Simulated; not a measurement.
# SiN+ (singlet): inputs that go wrong at distance Si1–N2 = 1.926 Å

2 inputs are run for SiN+ (singlet) as typed; the log has to tell whether the result can be used and what must change.

Method: the settings change from run to run; program: unnamed code, Gaussian basis.

23 further runs of the same task are left out: 3 for a known fault of the program, 16 that didn't finish, 4 set aside as unsound or not needed.

**1. The system**

The geometry derives from a PBE0/def2-TZVP stationary point (not a proven minimum). One bond is set to the value named and the two fragments are kept rigid.

2 atoms, charge 1, spin multiplicity 1.

Atoms are counted from 1 here; the program's logs count them from 0.

Bond lengths: Si1–N2 1.926 Å.

Coordinates:

```xyz
2
charge 1, multiplicity 1
Si    0.0000    0.0000    0.0000
N     0.0000    0.0000    1.9260
```

**2. Input 1**

File in.yaml:

```yaml
crystal:
  periodic: [false, false, false]
  atoms:
    - {symbol: Si, position_ang: [0.000000, 0.000000, 0.000000]}
    - {symbol: N, position_ang: [0.000000, 0.000000, 1.926000]}
basis:
  gaussian: {orbitals: STO-3G}
total_charge: 1
magnetization: {spin_polarized: false}
correlation: {method: mp2, frozen_orbitals: {Si: 9}}
```

Command:

```sh
> dft run in.yaml --threads 1 --pin off --events-out ev --progress --plain --max-ram 2393MiB
```

Log:

```text
Functional definition: HF
  name "HF"
  cite "Fock, Z. Phys. 61, 126 (1930) doi:10.1007/BF01340294"
  parent pbe
  exchange = exact_x
  correlation = 0
Error: "frozen_orbitals" has no count for N
```

Run time: 0.06 s. Hardware: 1 thread of Intel Xeon Platinum 8488C, shared host.

Diagnosis: The run was refused. The frozen-orbital counts are incomplete or too large. Fix: leave frozen_orbitals out, or give each element a count that its core has.

**3. Input 2**

File in.yaml:

```yaml
crystal:
  periodic: [false, false, false]
  atoms:
    - {symbol: Si, position_ang: [0.000000, 0.000000, 0.000000]}
    - {symbol: N, position_ang: [0.000000, 0.000000, 1.019239]}
basis:
  gaussian: {orbitals: def2-SVPD}
total_charge: 1
magnetization: {spin_polarized: true, initial_magnetization: 0}
correlation: {method: bccd_t, electrons: outside_noble_gas}
accuracy: high
scf: {lower_state_search: full}
```

Same command.

Log, shortened:

```text
Functional definition: HF
  name "HF"
  cite "Fock, Z. Phys. 61, 126 (1930) doi:10.1007/BF01340294"
  parent pbe
[...]
743 factors; integrals over basis functions are off by at most 3.5e-9 eV
[...]
mean field -9304.78375860 eV, -341.9444961197 hartree, gradient 6.2e-8 eV, S^2 0.881417; 8 other end points of the search recorded, 0 dependent functions left out
6 core orbitals not correlated: weight in the atoms' cores, before any rotation towards them, 0.998 or more for the frozen orbitals, at most 0.001 for the correlated occupied ones
reference -9304.78375860 eV, -341.9444961197 hartree; 4, 4 occupied and 34, 34 virtual orbitals, 743 factors
second order -4.37007214 eV of doubles, -0.00000000 eV of singles
cycle   1  -4.70255501 eV  change   -3.3e-1 eV  update   7.5e-2
[...]
cycle  45  -5.17466447 eV  change  -4.2e-10 eV  update  1.6e-10
perturbative correction -0.43531238 eV, -0.0159974350 hartree
Total energy: -9310.39373546 eV, -342.1506589666 hartree
```

Run time: 6.5 s. Hardware: 1 thread of Intel Xeon Platinum 8488C, shared host.

What is wrong: The run converged, which proves nothing about the input. The coordinates are scaled by the bohr-ångström factor. The shortest distance is 1.02 Å, against 1.93 Å in the geometry of step 1. Its energy belongs to another geometry. Cure: restore the coordinates in ångström.

**4. Summary**

```csv
input,level,ended,cause,time
1,MP2 on RHF/STO-3G,refused,the frozen-orbital counts are incomplete or too large,0.06 s
2,BCCD(T) on UHF/def2-SVPD,converged,the coordinates are scaled by the bohr-ångström factor,6.5 s
```

1 refused, 1 converged. The input that converges on a wrong geometry or spin is the dangerous one: no error points at it, so geometry and ⟨S²⟩ have to be checked.
